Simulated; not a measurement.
Results of PBE (plane waves, PAW) for spinel ZnGa₂O₄.

Numerical settings: plane-wave cutoff 520 eV, 8×8×8 k mesh, Fermi–Dirac smearing 0.01 eV, scalar-relativistic PAW data made under PBE.

The volume scan:

```csv
V (Å³/atom),E − E_lowest (meV/atom),P (GPa)
10.335,9.79,7.57
10.551,2.36,3.57
10.766,0.00,0.00
10.981,2.19,-3.20
11.197,8.45,-6.06
```

Question: What bulk modulus B0 and pressure derivative B′ does a third-order Birch–Murnaghan fit give?

Answer: V0 = 10.766 Å³/atom, B0 = 169 GPa, B′ = 4.5 (fit to the energies at full precision).

Shape and atoms are relaxed at each volume.

Measured, for comparison: equilibrium volume per atom 10.34 Å³/atom (temperature not stated, no zero-point or thermal correction; as tabulated in Errandonea et al. (2009), arXiv:1005.0264). Computed less measured: equilibrium volume per atom +4.2 %.

The computed numbers hold no vibrational or temperature effects.
